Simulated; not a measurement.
**Question.** HfO2 in space group P2_1/c (No. 14; Hf on 4e, O on 4e, O on 4e) is relaxed with DFT-PBEsol with PAW potentials. What lattice parameters of the conventional cell result?

**Answer.** a = 5.096 Å, b = 5.177 Å, c = 5.271 Å, β = 99.6°.

**Question.** Give the free coordinates with the occupied sites.

**Answer.** In one choice of origin and axes:

```tsv
atom	site	symmetry	x	y	z
Hf	4e	1	0.2771	0.0429	0.2082
O	4e	1	0.0712	0.3373	0.3409
O	4e	1	0.5529	0.2582	0.0200
```

**Question.** Is it a metal or does it have a gap at this level?

**Answer.** A gap of 3.97 eV, indirect.

Measured, for comparison: gap (eV) 5.70 [temperature not stated; as given in Kamal Choudhary, Qin Zhang, Andrew C.E. Reid et al., Scientific Data (2018), arXiv:1804.01032] against 3.97 (3.96 with spin–orbit coupling); HSE06 5.67. The calculation is for a static lattice.

The cell was relaxed with PBEsol under the symmetry of its start. No spin polarisation was allowed. Spin–orbit coupling is left out wherever it is not named.

Potentials: the later of the program's two PAW sets.
